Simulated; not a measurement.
**Property card for Ge**

Ge:
```cif
data_Ge8
_chemical_formula_sum 'Ge8'
_space_group_name_H-M_alt 'Fd-3m :1'
_space_group_IT_number 227
_space_group_name_Hall 'F 4d 2 3 -1d'
_cell_length_a 5.65556
_cell_length_b 5.65556
_cell_length_c 5.65556
_cell_angle_alpha 90.000
_cell_angle_beta 90.000
_cell_angle_gamma 90.000
loop_
_atom_site_label
_atom_site_type_symbol
_atom_site_symmetry_multiplicity
_atom_site_Wyckoff_symbol
_atom_site_fract_x
_atom_site_fract_y
_atom_site_fract_z
_atom_site_occupancy
Ge1 Ge 8 a 0.00000 0.00000 0.00000 1
```
(The calculation used a cell of 2 atoms; values per cell refer to that cell.)

Space group Fd-3m (No. 227), diamond; conventional cell a = 5.656 Å, b = 5.656 Å, c = 5.656 Å, α = 90.00°, β = 90.00°, γ = 90.00°.

Method: the unnamed program at the r²SCAN+D4 level (PAW). The cell and atoms are relaxed at this level. Other levels are named where they apply.

### Cell and energy

```
Property             Result
---------------  ----------
Volume per atom    22.61 Å³
Density          5.33 g/cm³
```

### Electronic structure

```
Item                               Result
-----------------------  ----------------
Band gap                 0.46 eV (direct)
Valence-band maximum                 at Γ
Conduction-band minimum              at Γ
```

Measured values beside these (the calculation is for a static lattice, so differences also hold thermal and zero-point effects unless the basis says static lattice):

| quantity | measured | r²SCAN+D4 | basis and source |
|---|---|---|---|
| gap (eV) | 0.79 | 0.46 (no spin–orbit coupling) | static lattice; measured zero-point renormalisation of 52 meV added back; as given in Anna Miglio, Véronique Brousseau-Couture, Emile Godbout et al., npj Computational Materials (2020), arXiv:2011.12765 |
| a (Å) | 5.644 | 5.656 | static lattice; 0 K; static lattice: zero-point anharmonic expansion removed; as given in Daniel Mejia-Rodriguez, S. B. Trickey, Physical review. B. (2018), arXiv:1807.09216 |

Symmetry was held in the r²SCAN+D4 relaxation. Scalar-relativistic: spin–orbit coupling is off unless named, which matters more the heavier the elements.

Potentials: the later of the program's two PAW sets.
